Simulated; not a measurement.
# 1T (CdI2-type) ZrS₂

The numbers are results of r²SCAN+rVV10 (PAW), not measurements.

Settings: plane-wave cutoff 560 eV, 12×12×6 k mesh (along the axes of the cell as run), Fermi–Dirac smearing 0.01 eV, scalar-relativistic PAW data made under PBE.

Cell: relaxed at this level.

```json
{
 "volume_per_atom": "22.84 Å³/atom",
 "bulk_modulus": "28.9 GPa",
 "lattice_parameter_a": "3.674 Å",
 "lattice_parameter_c": "5.859 Å",
 "band_gap": "1.17 eV",
 "smallest_direct_gap_on_the_k_points_sampled": "1.80 eV"
}
```

Measured, for comparison: band gap 1.7 eV (temperature not stated, not corrected to a static lattice, fundamental, indirect, our sources range from 1.68 to 1.78; as tabulated in Rybak et al. (2022), arXiv:2210.12074); lattice constant a 3.662 Å (temperature not stated, not corrected to a static lattice; as tabulated in Björkman (2014), arXiv:1406.2436); lattice parameter c 5.805 Å (temperature not stated, zero-point anharmonic expansion removed (computed with revB86b-DF2); no thermal correction; as tabulated in Björkman (2014), arXiv:1406.2436). Computed (rounded) less measured: lattice constant a +0.3 %, lattice parameter c +0.9 %.

Note: the bulk modulus comes from volumes at which shape and atoms were relaxed.

Spin–orbit coupling is not included.

Computing time: roughly 10 core-minutes.
